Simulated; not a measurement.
# CHAlO (singlet): correlated methods under varied settings

What do other methods and options give for CHAlO (singlet) at this geometry, and how long do they take?

The runs use an electronic-structure code, Gaussian basis; the settings change from run to run.

17 further runs of the same task are left out: 7 that didn't finish, 10 set aside as unsound or not needed.

### 1 The geometry

The geometry is a PBE0/def2-TZVP stationary point (not a proven minimum).

4 atoms, charge 0, spin multiplicity 1.

Atoms are counted from 1 here; the program's logs count them from 0.

Bond lengths: Al1–C2 2.203 Å, Al1–H4 1.641 Å, C2–O3 1.130 Å. Angles: C2–Al1–H4 84.1°, Al1–C2–O3 160.0°.

Coordinates:

```xyz
4
CHAlO
Al    0.00000   -0.11308    1.40612
C     0.00000    0.18916   -0.77579
O     0.00000   -0.04750   -1.88106
H     0.00000    1.52703    1.46284
```

### 2 MRCISD+Q(relaxed)(2,6)/STO-3G

Contents of in.yaml:

```yaml
crystal:
  periodic: [false, false, false]
  atoms:
    - {symbol: Al, position_ang: [0.000000, -0.113080, 1.406118]}
    - {symbol: C, position_ang: [0.000000, 0.189159, -0.775794]}
    - {symbol: O, position_ang: [0.000000, -0.047504, -1.881062]}
    - {symbol: H, position_ang: [0.000000, 1.527034, 1.462841]}
basis:
  gaussian: {orbitals: STO-3G}
correlation: {method: fic_mrcisd_q_relaxed, electrons: valence, active_space: {window: {electrons: 2, orbitals: 6}, states: [{multiplicity: 1, weights: [0.5, 1]}, {multiplicity: 3, weights: [1]}]}}
```

Launch:

```console
> dft run in.yaml --threads 1 --pin off --events-out ev --progress --plain --max-ram 2393MiB
```

Log, shortened:

```text
Functional definition: HF
  name "HF"
  cite "Fock, Z. Phys. 61, 126 (1930) doi:10.1007/BF01340294"
  parent pbe
[...]
336 factors; integrals over basis functions are off by at most 4.4e-8 eV
[...]
mean field -9543.53090761 eV, -350.7182920169 hartree, gradient 1.0e-6 eV, S^2 0.000000; 0 other end points of the search recorded, 0 dependent functions left out
reference -9543.53090761 eV, -350.7182920169 hartree; 14, 14 occupied and 6, 6 virtual orbitals, 336 factors
state -9543.78545005 eV, -350.7276462792 hartree
state -9540.97917425 eV, -350.6245175459 hartree
contracted CI cycle   1: correlation -0.00000000 eV, -0.0000000000 hartree, residual 1.55e1 eV
contracted CI cycle   2: correlation -3.82525470 eV, -0.1405755174 hartree, residual 3.77e0 eV
contracted CI cycle   3: correlation -4.20082603 eV, -0.1543775092 hartree, residual 1.52e0 eV
contracted CI cycle   4: correlation -4.25235864 eV, -0.1562712978 hartree, residual 5.46e-1 eV
contracted CI cycle   5: correlation -4.25952789 eV, -0.1565347626 hartree, residual 2.42e-1 eV
contracted CI cycle   6: correlation -4.26099929 eV, -0.1565888359 hartree, residual 9.36e-2 eV
contracted CI cycle   7: correlation -4.26120276 eV, -0.1565963131 hartree, residual 3.08e-2 eV
contracted CI cycle   8: correlation -4.26122447 eV, -0.1565971108 hartree, residual 9.15e-3 eV
contracted CI cycle   9: correlation -4.26122629 eV, -0.1565971778 hartree, residual 3.02e-3 eV
[...]
contracted CI cycle   7: correlation -3.84850604 eV, -0.1414299883 hartree, residual 3.14e-2 eV
contracted CI cycle   8: correlation -3.84853487 eV, -0.1414310480 hartree, residual 1.07e-2 eV
contracted CI cycle   9: correlation -3.84853797 eV, -0.1414311618 hartree, residual 4.34e-3 eV
contracted CI cycle  10: correlation -3.84853852 eV, -0.1414311818 hartree, residual 1.89e-3 eV
contracted CI cycle  11: correlation -3.84853861 eV, -0.1414311852 hartree, residual 5.93e-4 eV
state -9540.97917425 eV, -350.6245175459 hartree; corrected -9545.26915288 eV, -350.7821713525 hartree
state -9541.57231120 eV, -350.6463149264 hartree
contracted CI cycle   1: correlation 0.00000000 eV, 0.0000000000 hartree, residual 1.45e1 eV
contracted CI cycle   2: correlation -3.61744730 eV, -0.1329387362 hartree, residual 3.54e0 eV
contracted CI cycle   3: correlation -3.98804988 eV, -0.1465581300 hartree, residual 1.55e0 eV
contracted CI cycle   4: correlation -4.04160706 eV, -0.1485263199 hartree, residual 5.05e-1 eV
contracted CI cycle   5: correlation -4.04860485 eV, -0.1487834840 hartree, residual 2.03e-1 eV
contracted CI cycle   6: correlation -4.04977658 eV, -0.1488265444 hartree, residual 7.20e-2 eV
contracted CI cycle   7: correlation -4.04991764 eV, -0.1488317282 hartree, residual 2.41e-2 eV
contracted CI cycle   8: correlation -4.04993260 eV, -0.1488322778 hartree, residual 8.60e-3 eV
contracted CI cycle   9: correlation -4.04993468 eV, -0.1488323543 hartree, residual 3.43e-3 eV
contracted CI cycle  10: correlation -4.04993500 eV, -0.1488323661 hartree, residual 1.24e-3 eV
state -9541.57231120 eV, -350.6463149264 hartree; corrected -9546.03682306 eV, -350.8103827113 hartree
Total energy: -9546.21488687 eV, -350.8169264355 hartree
```

Run time: 0.93 s. Hardware: 1 thread of Intel Xeon 6975P-C, shared host.

From the report: 20 determinants; active occupations (of the averaged states) 1.15, 0.78, 0.04, 0.03, 0.00, 0.00.

### 3 BCCD(T) on UHF/cc-pVDZ

Contents of in.yaml:

```yaml
crystal:
  periodic: [false, false, false]
  atoms:
    - {symbol: Al, position_ang: [0.000000, -0.113080, 1.406118]}
    - {symbol: C, position_ang: [0.000000, 0.189159, -0.775794]}
    - {symbol: O, position_ang: [0.000000, -0.047504, -1.881062]}
    - {symbol: H, position_ang: [0.000000, 1.527034, 1.462841]}
basis:
  gaussian: {orbitals: cc-pVDZ}
magnetization: {spin_polarized: true, initial_magnetization: 0}
hamiltonian: {pseudopotentials: {relativity: none}}
correlation: {method: bccd_t, electrons: outside_noble_gas}
scf: {lower_state_search: off}
```

Launched as before.

Log, shortened:

```text
Functional definition: HF
  name "HF"
  cite "Fock, Z. Phys. 61, 126 (1930) doi:10.1007/BF01340294"
  parent pbe
[...]
488 factors; integrals over basis functions are off by at most 9.2e-4 eV
[...]
mean field -9665.22689145 eV, -355.1905369346 hartree, gradient 1.7e-6 eV, S^2 0.000000; 0 other end points of the search recorded, 0 dependent functions left out
7 core orbitals not correlated: weight in the atoms' cores, before any rotation towards them, 1.000 or more for the frozen orbitals, at most 0.000 for the correlated occupied ones
reference -9665.22689145 eV, -355.1905369346 hartree; 7, 7 occupied and 37, 37 virtual orbitals, 488 factors
second order -9.60050409 eV of doubles, -0.00000000 eV of singles
cycle   1  -9.65937072 eV  change   -5.9e-2 eV  update   1.2e-1
[...]
cycle  12  -10.21239402 eV  change   -2.1e-6 eV  update   6.1e-6
perturbative correction -0.43349366 eV, -0.0159305982 hartree
Total energy: -9675.87277913 eV, -355.5817660908 hartree
Checks for a lower state left out: stability, starts, cluster_reference, orbital_swaps, neighbouring_geometries, increment
```

Run time: 1.3 s. Hardware: 1 thread of Intel Xeon 6975P-C, shared host.

From the report: ⟨S²⟩ of the determinant 0.000 (pure singlet: 0.00); correlation -10.6459 eV; largest double amplitude 0.09.

### 4 CCSD(T) on RHF/cc-pVDZ

Edit in.yaml of step 3 so:

```diff
@@ -9,5 +9,5 @@
   gaussian: {orbitals: cc-pVDZ}
-magnetization: {spin_polarized: true, initial_magnetization: 0}
-hamiltonian: {pseudopotentials: {relativity: none}}
-correlation: {method: bccd_t, electrons: outside_noble_gas}
+magnetization: {spin_polarized: false}
+correlation: {method: ccsd_t, electrons: outside_noble_gas}
 scf: {lower_state_search: off}
+output: {forces: true}
```

Same command.

Log, shortened:

```text
Functional definition: HF
  name "HF"
  cite "Fock, Z. Phys. 61, 126 (1930) doi:10.1007/BF01340294"
  parent pbe
[...]
488 factors; integrals over basis functions are off by at most 9.2e-4 eV
[...]
mean field -9665.22689145 eV, -355.1905369346 hartree, gradient 1.4e-6 eV, S^2 0.000000; 0 other end points of the search recorded, 0 dependent functions left out; unrestricted orbitals would lower it
7 core orbitals not correlated: weight in the atoms' cores, before any rotation towards them, 1.000 or more for the frozen orbitals, at most 0.000 for the correlated occupied ones
reference -9665.22689145 eV, -355.1905369346 hartree; 7, 7 occupied and 37, 37 virtual orbitals, 488 factors
second order -9.60050408 eV of doubles, -0.00000000 eV of singles
cycle   1  -9.68383472 eV  change   -8.3e-2 eV  update   1.2e-1
[...]
cycle  13  -10.25210522 eV  change   -2.1e-6 eV  update   1.6e-6
perturbative correction -0.38888231 eV, -0.0142911612 hartree
[...]
Total energy: -9675.86787898 eV, -355.5815860137 hartree
Atom 0 at     0.000000    -0.113080     1.406118 Å, force     0.000000    -0.117661     0.728854 eV/Å
Atom 1 at     0.000000     0.189159    -0.775794 Å, force    -0.000000     0.381628     1.113147 eV/Å
Atom 2 at     0.000000    -0.047504    -1.881062 Å, force    -0.000000    -0.326911    -1.860967 eV/Å
Atom 3 at     0.000000     1.527034     1.462841 Å, force    -0.000000     0.062943     0.018966 eV/Å
Dipole moment:     0.000000     0.036930    -0.396846 e Å
Checks for a lower state left out: starts, cluster_reference, orbital_swaps, neighbouring_geometries, increment
```

Run time: 1.2 s. Hardware: 1 thread of Intel Xeon 6975P-C, shared host.

From the report: correlation -10.6410 eV; T1 0.020; largest double amplitude 0.09.

### 5 CASSCF(2,3)/6-31G

Edit in.yaml of step 4 so:

```diff
@@ -8,6 +8,4 @@
 basis:
-  gaussian: {orbitals: cc-pVDZ}
-magnetization: {spin_polarized: false}
-correlation: {method: ccsd_t, electrons: outside_noble_gas}
+  gaussian: {orbitals: 6-31G}
+correlation: {active_space: {window: {electrons: 2, orbitals: 3}}}
 scf: {lower_state_search: off}
-output: {forces: true}
```

Launched as before.

Log:

```text
Functional definition: HF
  name "HF"
  cite "Fock, Z. Phys. 61, 126 (1930) doi:10.1007/BF01340294"
  parent pbe
  exchange = exact_x
  correlation = 0
these checks for a lower state are left out or cut short: stability, starts, cluster_reference, orbital_swaps, neighbouring_geometries, increment
373 factors; integrals over basis functions are off by at most 1.9e-4 eV
mean field evaluation 1: about -9660.7664 eV, gradient 2.5e1 eV
mean field evaluation 2: about -9660.7802 eV, gradient 2.5e1 eV
mean field evaluation 4: about -9662.2864 eV, gradient 2.0e0 eV
mean field evaluation 8: about -9662.3094 eV, gradient 3.4e-4 eV
mean field -9662.30944268 eV, -355.0833226698 hartree, gradient 2.7e-6 eV, S^2 0.000000; 0 other end points of the search recorded, 0 dependent functions left out
reference -9662.30944268 eV, -355.0833226698 hartree; 14, 14 occupied and 19, 19 virtual orbitals, 373 factors
state -9662.83603722 eV, -355.1026746623 hartree
Total energy: -9662.83603722 eV, -355.1026746623 hartree
Checks for a lower state left out: stability, starts, cluster_reference, orbital_swaps, neighbouring_geometries, increment
```

It took 0.18 s on 1 thread of Intel Xeon 6975P-C, shared host.

From the report: 9 determinants; active occupations 1.92, 0.05, 0.03.

### 6 HF/cc-pVDZ

Edit in.yaml of step 5 so:

```diff
@@ -8,4 +8,5 @@
 basis:
-  gaussian: {orbitals: 6-31G}
-correlation: {active_space: {window: {electrons: 2, orbitals: 3}}}
-scf: {lower_state_search: off}
+  gaussian: {orbitals: cc-pVDZ, fitting: {mean_field: def2-universal-jkfit}}
+magnetization: {spin_polarized: false}
+hamiltonian: {xc: hf}
+output: {forces: true, orbitals: {seedname: orbitals}}
```

The command is unchanged.

Log, shortened:

```text
Functional definition: HF
  name "HF"
  cite "Fock, Z. Phys. 61, 126 (1930) doi:10.1007/BF01340294"
  parent pbe
[...]
298 factors; integrals over basis functions are off by at most 4.2e-1 eV
[...]
mean field -9665.22471756 eV, -355.1904570455 hartree, gradient 1.2e-5 eV, S^2 0.000000; 0 other end points of the search recorded, 0 dependent functions left out
[...]
reference -9665.22471756 eV, -355.1904570455 hartree; 14, 14 occupied and 37, 37 virtual orbitals, 298 factors
Total energy: -9665.22471756 eV, -355.1904570455 hartree
Atom 0 at     0.000000    -0.113080     1.406118 Å, force     0.000000    -0.081719     1.092714 eV/Å
Atom 1 at     0.000000     0.189159    -0.775794 Å, force     0.000000    -0.709991    -4.101849 eV/Å
Atom 2 at     0.000000    -0.047504    -1.881062 Å, force    -0.000000     0.768777     2.967383 eV/Å
Atom 3 at     0.000000     1.527034     1.462841 Å, force    -0.000000     0.022933     0.041753 eV/Å
Dipole moment:     0.000000     0.106887    -0.334852 e Å
```

Wall time 0.12 s (1 thread of Intel Xeon 6975P-C, shared host).

### 7 CCSD(T) on UHF/6-31G

Contents of in.yaml:

```yaml
crystal:
  periodic: [false, false, false]
  atoms:
    - {symbol: Al, position_ang: [0.000000, -0.113080, 1.406118]}
    - {symbol: C, position_ang: [0.000000, 0.189159, -0.775794]}
    - {symbol: O, position_ang: [0.000000, -0.047504, -1.881062]}
    - {symbol: H, position_ang: [0.000000, 1.527034, 1.462841]}
basis:
  gaussian: {orbitals: 6-31G}
magnetization: {spin_polarized: true, initial_magnetization: 0}
correlation: {method: ccsd_t, electrons: valence}
scf: {omitted_lower_state_checks: [cluster_reference]}
output: {forces: true}
```

Launched as before.

Log, shortened:

```text
Functional definition: HF
  name "HF"
  cite "Fock, Z. Phys. 61, 126 (1930) doi:10.1007/BF01340294"
  parent pbe
[...]
373 factors; integrals over basis functions are off by at most 1.9e-4 eV
[...]
mean field -9662.33111903 eV, -355.0841192610 hartree, gradient 7.0e-6 eV, S^2 0.224320; 6 other end points of the search recorded, 0 dependent functions left out
7 core orbitals not correlated: weight in the atoms' cores, before any rotation towards them, 1.000 or more for the frozen orbitals, at most 0.000 for the correlated occupied ones
reference -9662.33111903 eV, -355.0841192610 hartree; 7, 7 occupied and 19, 19 virtual orbitals, 373 factors
second order -6.73173414 eV of doubles, -0.00000000 eV of singles
cycle   1  -6.42797398 eV  change    3.0e-1 eV  update   1.2e-1
[...]
cycle  20  -7.06686244 eV  change    4.8e-7 eV  update   3.2e-7
perturbative correction -0.28007401 eV, -0.0102925300 hartree
[...]
Total energy: -9669.67805548 eV, -355.3541141957 hartree
Atom 0 at     0.000000    -0.113080     1.406118 Å, force     0.000000    -0.666480     0.761534 eV/Å
Atom 1 at     0.000000     0.189159    -0.775794 Å, force     0.000000     1.046067     3.942161 eV/Å
Atom 2 at     0.000000    -0.047504    -1.881062 Å, force     0.000000    -0.961574    -4.721750 eV/Å
Atom 3 at     0.000000     1.527034     1.462841 Å, force    -0.000000     0.581987     0.018056 eV/Å
Dipole moment:    -0.000000     0.081665    -0.347578 e Å
Checks for a lower state left out: cluster_reference
```

Run time: 1.3 s. Hardware: 1 thread of Intel Xeon 6975P-C, shared host.

From the report: ⟨S²⟩ of the determinant 0.224 (pure singlet: 0.00); correlation -7.3469 eV; T1 0.059; largest double amplitude 0.09.

### 8 CCSD on UHF/cc-pVDZ

Edit in.yaml of step 7 so:

```diff
@@ -8,6 +8,4 @@
 basis:
-  gaussian: {orbitals: 6-31G}
+  gaussian: {orbitals: cc-pVDZ}
 magnetization: {spin_polarized: true, initial_magnetization: 0}
-correlation: {method: ccsd_t, electrons: valence}
-scf: {omitted_lower_state_checks: [cluster_reference]}
-output: {forces: true}
+correlation: {method: ccsd, electrons: outside_noble_gas}
```

Launched as before.

Log, shortened:

```text
Functional definition: HF
  name "HF"
  cite "Fock, Z. Phys. 61, 126 (1930) doi:10.1007/BF01340294"
  parent pbe
[...]
488 factors; integrals over basis functions are off by at most 9.2e-4 eV
[...]
mean field -9665.27983780 eV, -355.1924826770 hartree, gradient 1.7e-6 eV, S^2 0.329720; 9 other end points of the search recorded, 0 dependent functions left out
determinant -9665.27983780 eV, -355.1924826770 hartree, with singles and doubles -9675.43062896 eV, -355.5655173720 hartree
determinant -9663.94972765 eV, -355.1436020306 hartree, with singles and doubles -9673.89596486 eV, -355.5091195063 hartree
determinant -9661.90962325 eV, -355.0686295768 hartree, with singles and doubles -9672.07711583 eV, -355.4422780376 hartree
determinant -9665.22689145 eV, -355.1905369346 hartree, with singles and doubles -9675.47975118 eV, -355.5673225802 hartree
7 core orbitals not correlated: weight in the atoms' cores, before any rotation towards them, 1.000 or more for the frozen orbitals, at most 0.000 for the correlated occupied ones
reference -9665.27983780 eV, -355.1924826770 hartree; 7, 7 occupied and 37, 37 virtual orbitals, 488 factors
second order -9.40253647 eV of doubles, -0.00000000 eV of singles
cycle   1  -10.15617264 eV  change   -5.4e-3 eV  update   1.2e-2
[...]
cycle  12  -10.19115492 eV  change   -7.1e-7 eV  update   2.2e-6
WARN: the results are in doubt because among natural orbitals full CI differs from the method by -0.096 eV
Total energy: -9675.47099271 eV, -355.5670007124 hartree
In doubt: among natural orbitals full CI differs from the method by -0.096 eV
```

It took 3.4 s on 1 thread of Intel Xeon 6975P-C, shared host.

From the report: ⟨S²⟩ of the determinant 0.330 (pure singlet: 0.00); correlation -10.1912 eV; T1 0.068; largest double amplitude 0.10. The program marks this result as in doubt; its last lines say why.

### 9 CCSD/cc-pVDZ

Edit in.yaml of step 8 so:

```diff
@@ -9,3 +9,4 @@
   gaussian: {orbitals: cc-pVDZ}
-magnetization: {spin_polarized: true, initial_magnetization: 0}
-correlation: {method: ccsd, electrons: outside_noble_gas}
+magnetization: {spin_polarized: false}
+hamiltonian: {xc: {name: r2SCAN}}
+correlation: {method: ccsd, electrons: all}
```

The command is unchanged.

Log, shortened:

```text
Functional definition: r2SCAN
  name "r2SCAN"
  cite "Furness, Kaplan, Ning, Perdew & Sun, J. Phys. Chem. Lett. 11, 8208 (2020) doi:10.1021/acs.jpclett.0c02405"
  cite "Furness, Kaplan, Ning, Perdew & Sun, J. Phys. Chem. Lett. 11, 9248 (2020) doi:10.1021/acs.jpclett.0c03077"
  parent r2scan
[...]
488 factors; integrals over basis functions are off by at most 9.2e-4 eV
[...]
mean field -9693.05899966 eV, -356.2133480462 hartree, gradient 9.1e-6 eV, S^2 0.000000; 0 other end points of the search recorded, 0 dependent functions left out
reference -9664.59178840 eV, -355.1671973280 hartree; 14, 14 occupied and 37, 37 virtual orbitals, 488 factors
second order -10.56006954 eV of doubles, -0.48354995 eV of singles
cycle   1  -10.40050095 eV  change    6.2e-1 eV  update   1.3e-1
[...]
cycle  11  -11.07531140 eV  change   -2.6e-5 eV  update   1.3e-5
WARN: the results are in doubt because among natural orbitals full CI differs from the method by -0.103 eV
Total energy: -9675.66709980 eV, -355.5742075149 hartree
In doubt: among natural orbitals full CI differs from the method by -0.103 eV
```

Wall time 2 s (1 thread of Intel Xeon 6975P-C, shared host).

From the report: correlation -11.0753 eV; T1 0.021; largest double amplitude 0.09. The orbitals are Kohn-Sham ones, so correlation energy and T1 don't compare with those on Hartree-Fock orbitals. Mind the lines of doubt at the end of the log.

### 10 CISD/cc-pVDZ

Edit in.yaml of step 9 so:

```diff
@@ -9,4 +9,3 @@
   gaussian: {orbitals: cc-pVDZ}
-magnetization: {spin_polarized: false}
-hamiltonian: {xc: {name: r2SCAN}}
-correlation: {method: ccsd, electrons: all}
+correlation: {active_space: {ras: {orbitals: [7, 0, 37], electrons: 14, max_holes: 2, max_particles: 2}, fixed_orbitals: true}}
+scf: {lower_state_search: light}
```

The command is unchanged.

Log:

```text
Functional definition: HF
  name "HF"
  cite "Fock, Z. Phys. 61, 126 (1930) doi:10.1007/BF01340294"
  parent pbe
  exchange = exact_x
  correlation = 0
488 factors; integrals over basis functions are off by at most 9.2e-4 eV
mean field evaluation 1: about -9663.7434 eV, gradient 2.4e1 eV
mean field evaluation 2: about -9663.7482 eV, gradient 2.4e1 eV
mean field evaluation 4: about -9665.1951 eV, gradient 2.4e0 eV
mean field evaluation 8: about -9665.2269 eV, gradient 4.8e-4 eV
mean field -9665.22689145 eV, -355.1905369346 hartree, gradient 1.4e-6 eV, S^2 0.000000; 0 other end points of the search recorded, 0 dependent functions left out
reference -9665.22689145 eV, -355.1905369346 hartree; 14, 14 occupied and 37, 37 virtual orbitals, 488 factors
state -9674.36516415 eV, -355.5263622622 hartree
Total energy: -9674.36516415 eV, -355.5263622622 hartree
```

Run time: 1.1 s. Hardware: 1 thread of Intel Xeon 6975P-C, shared host.

From the report: 50,558 determinants.

### 11 The runs in one table


```tsv
level	correlated	functions	energy (eV)	from RCCSDT(Q) (meV)	time
MRCISD+Q(relaxed)(2,6)/STO-3G (mean of several states)	valence	20	-9546.2149		0.93 s
BCCD(T) on UHF/cc-pVDZ	outside noble gas	51	-9675.8728		1.3 s
CCSD(T) on RHF/cc-pVDZ	outside noble gas	51	-9675.8679	66.4	1.2 s
CASSCF(2,3)/6-31G		33	-9662.8360		0.18 s
HF/cc-pVDZ		51	-9665.2247	10709.6	0.12 s
CCSD(T) on UHF/6-31G	valence	33	-9669.6781		1.3 s
CCSD on UHF/cc-pVDZ †	outside noble gas	51	-9675.4710	463.3	3.4 s
CCSD/cc-pVDZ (on r2SCAN orbitals) †	all	51	-9675.6671		2 s
CISD/cc-pVDZ	valence	51	-9674.3652		1.1 s
```

### 12 Results

| quantity | value |
| --- | --- |
| runs | 9 |
| quickest | HF/cc-pVDZ, 0.12 s |
| slowest | CCSD on UHF/cc-pVDZ †, 3.4 s |

**Reading.** Total energies in different bases, with other cores or another treatment of relativity can't be set against each other. CCSD on UHF/cc-pVDZ † took 28 times as long as HF/cc-pVDZ; the jobs differ in more than the method. Among the correlated runs with a miss given, it spans +66 to +463 meV. Hartree-Fock, CASSCF and CASCI lack dynamic correlation by design.
